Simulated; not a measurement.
# NH₃O (singlet): one geometry, many settings at a displaced geometry (v2)

Aim: run NH₃O (singlet) at one geometry under a spread of methods and options, and see what each costs and gives.

Method: the settings change from run to run; program: unnamed code, Gaussian basis.

11 further runs of the same task are left out: 2 for a mislabelled method, 4 that didn't finish, 5 set aside as unsound or not needed.

## (1) The geometry

The geometry is a PBE0/def2-TZVP stationary point (not a proven minimum) with its atoms shifted at random (size 0.100 Å).

5 atoms, charge 0, spin multiplicity 1.

Atoms are counted from 1 here; the program's logs count them from 0.

Bond lengths: N1–O2 1.386 Å, N1–H3 0.998 Å, N1–H4 0.960 Å, O2–H5 0.960 Å. Angles: O2–N1–H3 109.5°, O2–N1–H4 110.4°, H3–N1–H4 106.6°, N1–O2–H5 115.7°.

## (2) BCCD on RHF/cc-pVDZ

The input, in.yaml:

```yaml
crystal:
  periodic: [false, false, false]
  atoms:
    - {symbol: N, position_ang: [-0.067985, 0.002102, 0.702945]}
    - {symbol: O, position_ang: [0.059663, 0.010477, -0.677572]}
    - {symbol: H, position_ang: [0.335488, -0.833356, 1.070033]}
    - {symbol: H, position_ang: [0.418589, 0.734195, 1.088247]}
    - {symbol: H, position_ang: [-0.756395, -0.096353, -1.171320]}
basis:
  gaussian: {orbitals: cc-pVDZ}
magnetization: {spin_polarized: false}
hamiltonian: {pseudopotentials: {relativity: scalar}}
correlation: {method: bccd, electrons: outside_noble_gas}
```

Started as:

```sh
> dft run in.yaml --threads 1 --pin off --events-out ev --progress --plain --max-ram 2176MiB
```

What it wrote:

```text
Functional definition: HF
  name "HF"
  cite "Fock, Z. Phys. 61, 126 (1930) doi:10.1007/BF01340294"
  parent pbe
  exchange = exact_x
  correlation = 0
395 factors; integrals over basis functions are off by at most 1.3e-3 eV
mean field evaluation 1: about -3565.3266 eV, gradient 2.4e1 eV
mean field evaluation 2: about -3565.3276 eV, gradient 2.4e1 eV
mean field evaluation 4: about -3566.4416 eV, gradient 2.3e0 eV
mean field evaluation 8: about -3566.4547 eV, gradient 3.1e-4 eV
mean field evaluation 16: about -3566.4535 eV, gradient 1.9e-1 eV
mean field -3566.45472448 eV, -131.0647936948 hartree, gradient 1.7e-6 eV, S^2 0.000000; 0 other end points of the search recorded, 0 dependent functions left out
2 core orbitals not correlated: weight in the atoms' cores, before any rotation towards them, 1.000 or more for the frozen orbitals, at most 0.000 for the correlated occupied ones
reference -3566.45472448 eV, -131.0647936948 hartree; 7, 7 occupied and 34, 34 virtual orbitals, 395 factors
second order -9.81513154 eV of doubles, -0.00000000 eV of singles
cycle   1  -10.10054107 eV  change   -2.9e-1 eV  update   5.1e-2
cycle   2  -10.31249412 eV  change   -2.1e-1 eV  update   1.6e-2
cycle   3  -10.34568449 eV  change   -3.3e-2 eV  update   6.3e-3
cycle   4  -10.34511097 eV  change    5.7e-4 eV  update   1.8e-3
cycle   5  -10.34558054 eV  change   -4.7e-4 eV  update   7.0e-4
cycle   6  -10.34557182 eV  change    8.7e-6 eV  update   2.4e-4
cycle   7  -10.34542400 eV  change    1.5e-4 eV  update   7.5e-5
cycle   8  -10.34539407 eV  change    3.0e-5 eV  update   2.6e-5
cycle   9  -10.34539482 eV  change   -7.5e-7 eV  update   8.9e-6
Total energy: -3576.80011930 eV, -131.4449799422 hartree
Relativity: scalar
```

Wall time 0.45 s (1 thread of Arm Neoverse V1, shared host).

From the report: correlation -10.3454 eV; largest double amplitude 0.03.

## (3) BCCD(T) on UHF/6-31G*

in.yaml, as its differences from that of step 2:

```diff
@@ -9,5 +9,5 @@
 basis:
-  gaussian: {orbitals: cc-pVDZ}
-magnetization: {spin_polarized: false}
-hamiltonian: {pseudopotentials: {relativity: scalar}}
-correlation: {method: bccd, electrons: outside_noble_gas}
+  gaussian: {orbitals: "6-31G*"}
+magnetization: {spin_polarized: true, initial_magnetization: 0}
+correlation: {method: bccd_t, electrons: all}
+scf: {lower_state_search: light}
```

Same command.

What it wrote:

```text
Functional definition: HF
  name "HF"
  cite "Fock, Z. Phys. 61, 126 (1930) doi:10.1007/BF01340294"
  parent pbe
  exchange = exact_x
  correlation = 0
361 factors; integrals over basis functions are off by at most 7.2e-4 eV
mean field evaluation 1: about -3562.7254 eV, gradient 1.7e1 eV
mean field evaluation 2: about -3562.7259 eV, gradient 1.7e1 eV
mean field evaluation 4: about -3563.8482 eV, gradient 1.6e0 eV
mean field evaluation 8: about -3563.8608 eV, gradient 2.3e-4 eV
mean field evaluation 16: about -3563.8598 eV, gradient 1.3e-1 eV
mean field -3563.86081141 eV, -130.9694691476 hartree, gradient 1.6e-6 eV, S^2 0.000000; 0 other end points of the search recorded, 0 dependent functions left out
reference -3563.86081141 eV, -130.9694691476 hartree; 9, 9 occupied and 27, 27 virtual orbitals, 361 factors
second order -9.43989488 eV of doubles, -0.00000000 eV of singles
cycle   1  -9.67237080 eV  change   -2.3e-1 eV  update   5.2e-2
cycle   2  -9.87812234 eV  change   -2.1e-1 eV  update   1.6e-2
cycle   3  -9.91808900 eV  change   -4.0e-2 eV  update   7.0e-3
cycle   4  -9.91941133 eV  change   -1.3e-3 eV  update   1.9e-3
cycle   5  -9.91932211 eV  change    8.9e-5 eV  update   7.0e-4
cycle   6  -9.91916578 eV  change    1.6e-4 eV  update   2.4e-4
cycle   7  -9.91908763 eV  change    7.8e-5 eV  update   7.2e-5
cycle   8  -9.91906890 eV  change    1.9e-5 eV  update   2.3e-5
cycle   9  -9.91906738 eV  change    1.5e-6 eV  update   7.5e-6
perturbative correction -0.18944632 eV, -0.0069620238 hartree
Total energy: -3573.96932511 eV, -131.3409501742 hartree
```

It took 1.3 s on 1 thread of Arm Neoverse V1, shared host.

From the report: ⟨S²⟩ of the determinant 0.000 (pure singlet: 0.00); correlation -10.1085 eV; largest double amplitude 0.03.

## (4) CCSDT(Q)/B on UHF/6-31G

in.yaml, as its differences from that of step 3:

```diff
@@ -9,5 +9,4 @@
 basis:
-  gaussian: {orbitals: "6-31G*"}
+  gaussian: {orbitals: 6-31G}
 magnetization: {spin_polarized: true, initial_magnetization: 0}
-correlation: {method: bccd_t, electrons: all}
-scf: {lower_state_search: light}
+correlation: {method: ccsdt_q_b, electrons: outside_noble_gas}
```

The command is unchanged.

What it wrote:

```text
Functional definition: HF
  name "HF"
  cite "Fock, Z. Phys. 61, 126 (1930) doi:10.1007/BF01340294"
  parent pbe
  exchange = exact_x
  correlation = 0
518 factors; integrals over basis functions are off by at most 3.9e-8 eV
mean field evaluation 1: about -3561.4574 eV, gradient 1.5e1 eV
mean field evaluation 2: about -3561.4601 eV, gradient 1.5e1 eV
mean field evaluation 4: about -3562.4652 eV, gradient 1.4e0 eV
mean field evaluation 8: about -3562.4762 eV, gradient 3.1e-4 eV
mean field evaluation 16: about -3562.4723 eV, gradient 1.2e-1 eV
mean field -3562.47616950 eV, -130.9185844960 hartree, gradient 5.1e-6 eV, S^2 0.000000; 0 other end points of the search recorded, 0 dependent functions left out
2 core orbitals not correlated: weight in the atoms' cores, before any rotation towards them, 1.000 or more for the frozen orbitals, at most 0.000 for the correlated occupied ones
reference -3562.47616950 eV, -130.9185844960 hartree; 7, 7 occupied and 15, 15 virtual orbitals, 518 factors
second order -6.23737801 eV of doubles, -0.00000000 eV of singles
cycle   1  -6.40993446 eV  change   -1.7e-1 eV  update   5.6e-2
cycle   2  -6.67687331 eV  change   -2.7e-1 eV  update   2.1e-2
cycle   3  -6.75362459 eV  change   -7.7e-2 eV  update   9.0e-3
cycle   4  -6.75159578 eV  change    2.0e-3 eV  update   2.3e-3
cycle   5  -6.75110149 eV  change    4.9e-4 eV  update   1.1e-3
cycle   6  -6.75126942 eV  change   -1.7e-4 eV  update   4.0e-4
cycle   7  -6.75129592 eV  change   -2.7e-5 eV  update   1.6e-4
cycle   8  -6.75129691 eV  change   -9.9e-7 eV  update   5.1e-5
cycle   9  -6.75129268 eV  change    4.2e-6 eV  update   2.1e-5
cycle  10  -6.75129229 eV  change    3.8e-7 eV  update   7.3e-6
cycle  11  -6.75129109 eV  change    1.2e-6 eV  update   3.2e-6
cycle  12  -6.75129226 eV  change   -1.2e-6 eV  update   1.5e-6
cycle  13  -6.75129382 eV  change   -1.6e-6 eV  update   5.0e-7
cycle  14  -6.75129435 eV  change   -5.3e-7 eV  update   1.9e-7
perturbative correction -0.02142233 eV, -0.0007872561 hartree
Total energy: -3569.24888618 eV, -131.1674772433 hartree
```

Run time: 4.8 s. Hardware: 1 thread of Arm Neoverse V1, shared host.

From the report: ⟨S²⟩ of the determinant 0.000 (pure singlet: 0.00); correlation -6.7727 eV; T1 0.008; largest double amplitude 0.05.

## (5) CCSD(T) on RHF/STO-3G

in.yaml, as its differences from that of step 4:

```diff
@@ -9,4 +9,6 @@
 basis:
-  gaussian: {orbitals: 6-31G}
-magnetization: {spin_polarized: true, initial_magnetization: 0}
-correlation: {method: ccsdt_q_b, electrons: outside_noble_gas}
+  gaussian: {orbitals: STO-3G}
+magnetization: {spin_polarized: false}
+correlation: {method: ccsd_t, electrons: valence}
+scf: {lower_state_search: off}
+output: {forces: true}
```

Same command.

What it wrote:

```text
Functional definition: HF
  name "HF"
  cite "Fock, Z. Phys. 61, 126 (1930) doi:10.1007/BF01340294"
  parent pbe
  exchange = exact_x
  correlation = 0
these checks for a lower state are left out or cut short: starts, cluster_reference, orbital_swaps, neighbouring_geometries, increment
179 factors; integrals over basis functions are off by at most 3.3e-5 eV
mean field evaluation 1: about -3516.0494 eV, gradient 1.3e1 eV
mean field evaluation 2: about -3516.1772 eV, gradient 1.3e1 eV
mean field evaluation 4: about -3516.7933 eV, gradient 8.1e-1 eV
mean field evaluation 8: about -3516.7971 eV, gradient 2.5e-2 eV
mean field -3516.79710307 eV, -129.2399097672 hartree, gradient 1.4e-6 eV, S^2 0.000000; 0 other end points of the search recorded, 0 dependent functions left out
2 core orbitals not correlated: weight in the atoms' cores, before any rotation towards them, 1.000 or more for the frozen orbitals, at most 0.000 for the correlated occupied ones
reference -3516.79710307 eV, -129.2399097672 hartree; 7, 7 occupied and 4, 4 virtual orbitals, 179 factors
second order -2.02800755 eV of doubles, -0.00000000 eV of singles
cycle   1  -2.51845874 eV  change   -4.9e-1 eV  update   4.9e-2
cycle   2  -2.74705801 eV  change   -2.3e-1 eV  update   1.9e-2
cycle   3  -2.75792001 eV  change   -1.1e-2 eV  update   4.1e-3
cycle   4  -2.75843354 eV  change   -5.1e-4 eV  update   1.2e-3
cycle   5  -2.75829082 eV  change    1.4e-4 eV  update   3.4e-4
cycle   6  -2.75821729 eV  change    7.4e-5 eV  update   8.1e-5
cycle   7  -2.75821507 eV  change    2.2e-6 eV  update   2.8e-5
cycle   8  -2.75822805 eV  change   -1.3e-5 eV  update   9.3e-6
perturbative correction -0.01577389 eV, -0.0005796796 hartree
the calculation of the forces begins
Total energy: -3519.57110501 eV, -129.3418524580 hartree
Atom 0 at    -0.067985     0.002102     0.702945 Å, force    -7.583480    -2.206423    -0.098121 eV/Å
Atom 1 at     0.059663     0.010477    -0.677572 Å, force     6.942898     0.848391    -2.641073 eV/Å
Atom 2 at     0.335488    -0.833356     1.070033 Å, force     1.769276    -3.027296     1.014993 eV/Å
Atom 3 at     0.418589     0.734195     1.088247 Å, force     3.503854     4.879450     1.882532 eV/Å
Atom 4 at    -0.756395    -0.096353    -1.171320 Å, force    -4.632547    -0.494121    -0.158331 eV/Å
Dipole moment:     0.039142    -0.047997     0.043399 e Å
Checks for a lower state left out: starts, cluster_reference, orbital_swaps, neighbouring_geometries, increment
```

It took 0.15 s on 1 thread of Arm Neoverse V1, shared host.

From the report: correlation -2.7740 eV; T1 0.006; largest double amplitude 0.07.

## (6) BCCD(T) on RHF/cc-pVDZ

in.yaml, as its differences from that of step 5:

```diff
@@ -9,6 +9,5 @@
 basis:
-  gaussian: {orbitals: STO-3G}
+  gaussian: {orbitals: cc-pVDZ}
 magnetization: {spin_polarized: false}
-correlation: {method: ccsd_t, electrons: valence}
-scf: {lower_state_search: off}
+correlation: {method: bccd_t, electrons: outside_noble_gas, diis_vectors: 12}
 output: {forces: true}
```

Launched as before.

What it wrote:

```text
Functional definition: HF
  name "HF"
  cite "Fock, Z. Phys. 61, 126 (1930) doi:10.1007/BF01340294"
  parent pbe
  exchange = exact_x
  correlation = 0
395 factors; integrals over basis functions are off by at most 1.3e-3 eV
mean field evaluation 1: about -3563.2586 eV, gradient 2.4e1 eV
mean field evaluation 2: about -3563.2595 eV, gradient 2.4e1 eV
mean field evaluation 4: about -3564.3729 eV, gradient 2.3e0 eV
mean field evaluation 8: about -3564.3860 eV, gradient 3.1e-4 eV
mean field evaluation 16: about -3564.3849 eV, gradient 5.3e-1 eV
mean field -3564.38602938 eV, -130.9887705520 hartree, gradient 1.7e-6 eV, S^2 0.000000; 0 other end points of the search recorded, 0 dependent functions left out
2 core orbitals not correlated: weight in the atoms' cores, before any rotation towards them, 1.000 or more for the frozen orbitals, at most 0.000 for the correlated occupied ones
reference -3564.38602938 eV, -130.9887705520 hartree; 7, 7 occupied and 34, 34 virtual orbitals, 395 factors
second order -9.81289074 eV of doubles, -0.00000000 eV of singles
cycle   1  -10.09855847 eV  change   -2.9e-1 eV  update   5.1e-2
cycle   2  -10.31039193 eV  change   -2.1e-1 eV  update   1.6e-2
cycle   3  -10.34344992 eV  change   -3.3e-2 eV  update   6.2e-3
cycle   4  -10.34288581 eV  change    5.6e-4 eV  update   1.7e-3
cycle   5  -10.34335906 eV  change   -4.7e-4 eV  update   6.9e-4
cycle   6  -10.34335160 eV  change    7.5e-6 eV  update   2.4e-4
cycle   7  -10.34320644 eV  change    1.5e-4 eV  update   7.5e-5
cycle   8  -10.34317694 eV  change    3.0e-5 eV  update   2.6e-5
cycle   9  -10.34317771 eV  change   -7.7e-7 eV  update   8.8e-6
perturbative correction -0.22241943 eV, -0.0081737634 hartree
the calculation of the forces begins
Total energy: -3574.95162652 eV, -131.3770490853 hartree
Atom 0 at    -0.067985     0.002102     0.702945 Å, force    -4.068299    -1.859963    -0.254553 eV/Å
Atom 1 at     0.059663     0.010477    -0.677572 Å, force     2.483024     0.249032    -1.506235 eV/Å
Atom 2 at     0.335488    -0.833356     1.070033 Å, force     0.685609    -1.133545     0.035593 eV/Å
Atom 3 at     0.418589     0.734195     1.088247 Å, force     1.895290     2.764670     0.668696 eV/Å
Atom 4 at    -0.756395    -0.096353    -1.171320 Å, force    -0.995625    -0.020194     1.056498 eV/Å
Dipole moment:    -0.010529    -0.058743     0.088888 e Å
```

It took 1.4 s on 1 thread of Arm Neoverse V1, shared host.

From the report: correlation -10.5656 eV; largest double amplitude 0.03.

## (7) CASSCF(10,7)/6-31G

in.yaml, as its differences from that of step 6:

```diff
@@ -9,5 +9,3 @@
 basis:
-  gaussian: {orbitals: cc-pVDZ}
-magnetization: {spin_polarized: false}
-correlation: {method: bccd_t, electrons: outside_noble_gas, diis_vectors: 12}
-output: {forces: true}
+  gaussian: {orbitals: 6-31G}
+correlation: {active_space: {window: {electrons: 10, orbitals: 7}}}
```

Launched as before.

What it wrote:

```text
Functional definition: HF
  name "HF"
  cite "Fock, Z. Phys. 61, 126 (1930) doi:10.1007/BF01340294"
  parent pbe
  exchange = exact_x
  correlation = 0
306 factors; integrals over basis functions are off by at most 2.7e-4 eV
mean field evaluation 1: about -3561.4574 eV, gradient 2.2e1 eV
mean field evaluation 2: about -3561.4600 eV, gradient 2.2e1 eV
mean field evaluation 4: about -3562.4650 eV, gradient 1.9e0 eV
mean field evaluation 8: about -3562.4761 eV, gradient 4.1e-4 eV
mean field -3562.47607510 eV, -130.9185810270 hartree, gradient 7.3e-6 eV, S^2 0.000000; 0 other end points of the search recorded, 0 dependent functions left out
reference -3562.47607510 eV, -130.9185810270 hartree; 9, 9 occupied and 15, 15 virtual orbitals, 306 factors
state -3564.14826810 eV, -130.9800329861 hartree
the orbitals are reached from a further start. From the first start the search ends at -3563.95893428 eV, -130.9730750968 hartree
Total energy: -3564.14826810 eV, -130.9800329861 hartree
```

Wall time 1.1 s (1 thread of Arm Neoverse V1, shared host).

From the report: 441 determinants; active occupations 2.00, 2.00, 2.00, 1.98, 1.97, 0.04, 0.02.

## (8) BCCD/6-31G

in.yaml, as its differences from that of step 7:

```diff
@@ -10,2 +10,4 @@
   gaussian: {orbitals: 6-31G}
-correlation: {active_space: {window: {electrons: 10, orbitals: 7}}}
+magnetization: {spin_polarized: false}
+hamiltonian: {xc: {name: PBE0}, pseudopotentials: {relativity: none}}
+correlation: {method: bccd, electrons: all}
```

Same command.

What it wrote:

```text
Functional definition: PBE0
  name "PBE0"
  cite "Adamo & Barone, J. Chem. Phys. 110, 6158 (1999) doi:10.1063/1.478522"
  cite "Perdew, Burke & Ernzerhof, Phys. Rev. Lett. 77, 3865 (1996) doi:10.1103/PhysRevLett.77.3865"
  parent pbe
  parameter a = 0.25
  parameter kappa = 0.804
  parameter beta = 0.06672455060314922
  exchange = (1 - a)*pbe_x(kappa = kappa, mu = beta*pi^2/3) + a*exact_x
  correlation = pbe_c(beta = beta)
306 factors; integrals over basis functions are off by at most 2.7e-4 eV
mean field evaluation 1: about -3575.5786 eV, gradient 3.8e1 eV
mean field evaluation 2: about -3575.5635 eV, gradient 3.8e1 eV
mean field evaluation 4: about -3578.3781 eV, gradient 1.9e0 eV
mean field evaluation 8: about -3578.3801 eV, gradient 1.2e-1 eV
mean field evaluation 16: about -3578.3802 eV, gradient 4.1e-6 eV
mean field -3578.38016594 eV, -131.5030455850 hartree, gradient 4.1e-6 eV, S^2 0.000000; 0 other end points of the search recorded, 0 dependent functions left out
reference -3562.35957937 eV, -130.9142998877 hartree; 9, 9 occupied and 15, 15 virtual orbitals, 306 factors
second order -6.42165900 eV of doubles, -0.10466318 eV of singles
cycle   1  -6.58853061 eV  change   -6.7e-2 eV  update   4.9e-2
cycle   2  -6.75354902 eV  change   -1.7e-1 eV  update   1.7e-2
cycle   3  -6.80757095 eV  change   -5.4e-2 eV  update   6.8e-3
cycle   4  -6.81006257 eV  change   -2.5e-3 eV  update   1.7e-3
cycle   5  -6.81087829 eV  change   -8.2e-4 eV  update   6.4e-4
cycle   6  -6.81092415 eV  change   -4.6e-5 eV  update   2.0e-4
cycle   7  -6.81080489 eV  change    1.2e-4 eV  update   6.4e-5
cycle   8  -6.81079590 eV  change    9.0e-6 eV  update   2.1e-5
Total energy: -3569.17037527 eV, -131.1645920206 hartree
```

Wall time 0.6 s (1 thread of Arm Neoverse V1, shared host).

From the report: correlation -6.8108 eV; largest double amplitude 0.04.

## (9) BCCD(T)/cc-pVDZ

in.yaml, as its differences from that of step 8:

```diff
@@ -9,5 +9,5 @@
 basis:
-  gaussian: {orbitals: 6-31G}
+  gaussian: {orbitals: cc-pVDZ}
 magnetization: {spin_polarized: false}
-hamiltonian: {xc: {name: PBE0}, pseudopotentials: {relativity: none}}
-correlation: {method: bccd, electrons: all}
+hamiltonian: {xc: {name: PBE0}}
+correlation: {method: bccd_t, electrons: outside_noble_gas}
```

Launched as before.

What it wrote:

```text
Functional definition: PBE0
  name "PBE0"
  cite "Adamo & Barone, J. Chem. Phys. 110, 6158 (1999) doi:10.1063/1.478522"
  cite "Perdew, Burke & Ernzerhof, Phys. Rev. Lett. 77, 3865 (1996) doi:10.1103/PhysRevLett.77.3865"
  parent pbe
  parameter a = 0.25
  parameter kappa = 0.804
  parameter beta = 0.06672455060314922
  exchange = (1 - a)*pbe_x(kappa = kappa, mu = beta*pi^2/3) + a*exact_x
  correlation = pbe_c(beta = beta)
395 factors; integrals over basis functions are off by at most 1.3e-3 eV
mean field evaluation 1: about -3577.1813 eV, gradient 3.9e1 eV
mean field evaluation 2: about -3577.1773 eV, gradient 3.9e1 eV
mean field evaluation 4: about -3580.0038 eV, gradient 2.8e0 eV
mean field evaluation 8: about -3580.0156 eV, gradient 1.3e-2 eV
mean field evaluation 16: about -3580.0156 eV, gradient 7.6e-7 eV
mean field -3580.01556919 eV, -131.5631455459 hartree, gradient 7.6e-7 eV, S^2 0.000000; 0 other end points of the search recorded, 0 dependent functions left out
2 core orbitals not correlated: weight in the atoms' cores, before any rotation towards them, 1.000 or more for the frozen orbitals, at most 0.000 for the correlated occupied ones
reference -3564.21213137 eV, -130.9823799181 hartree; 7, 7 occupied and 34, 34 virtual orbitals, 395 factors
second order -9.99954903 eV of doubles, -0.13411838 eV of singles
cycle   1  -10.24948294 eV  change   -1.2e-1 eV  update   5.1e-2
cycle   2  -10.44146315 eV  change   -1.9e-1 eV  update   1.6e-2
cycle   3  -10.49615404 eV  change   -5.5e-2 eV  update   6.4e-3
cycle   4  -10.49662252 eV  change   -4.7e-4 eV  update   1.7e-3
cycle   5  -10.49704757 eV  change   -4.3e-4 eV  update   5.6e-4
cycle   6  -10.49723492 eV  change   -1.9e-4 eV  update   1.7e-4
cycle   7  -10.49716650 eV  change    6.8e-5 eV  update   6.3e-5
cycle   8  -10.49714663 eV  change    2.0e-5 eV  update   1.8e-5
cycle   9  -10.49714525 eV  change    1.4e-6 eV  update   5.9e-6
perturbative correction -0.22245012 eV, -0.0081748912 hartree
Total energy: -3574.93172674 eV, -131.3763177819 hartree
```

It took 1.1 s on 1 thread of Arm Neoverse V1, shared host.

From the report: correlation -10.7196 eV; largest double amplitude 0.03.

## (10) The runs in one table

Where basis and cores are those of an earlier RCCSDT(Q)/cc-pVDZ run (-3574.9863 eV), and the state is the same kind, the miss against it is given.

| level | correlated | functions | energy (eV) | from RCCSDT(Q) (meV) | time |
| --- | --- | --- | --- | --- | --- |
| BCCD on RHF/cc-pVDZ (relativity set) | outside noble gas | 43 | -3576.8001 |  | 0.45 s |
| BCCD(T) on UHF/6-31G* | all | 36 | -3573.9693 |  | 1.3 s |
| CCSDT(Q)/B on UHF/6-31G | outside noble gas | 24 | -3569.2489 |  | 4.8 s |
| CCSD(T) on RHF/STO-3G | valence | 13 | -3519.5711 |  | 0.15 s |
| BCCD(T) on RHF/cc-pVDZ | outside noble gas | 43 | -3574.9516 | 34.6 | 1.4 s |
| CASSCF(10,7)/6-31G |  | 24 | -3564.1483 |  | 1.1 s |
| BCCD/6-31G (on PBE0 orbitals) | all | 24 | -3569.1704 |  | 0.6 s |
| BCCD(T)/cc-pVDZ (on PBE0 orbitals) | outside noble gas | 43 | -3574.9317 | 54.5 | 1.1 s |

## (11) Outcome

```
quantity                           value
    runs                               8
quickest   CCSD(T) on RHF/STO-3G, 0.15 s
 slowest  CCSDT(Q)/B on UHF/6-31G, 4.8 s
```

In words: Total energies in different bases, with other cores or another treatment of relativity can't be set against each other. CCSDT(Q)/B on UHF/6-31G took 32 times as long as CCSD(T) on RHF/STO-3G; the jobs differ in more than the method. Among the correlated runs with a miss given, it spans +35 to +55 meV. Cores frozen from Kohn-Sham orbitals shift the total energy.
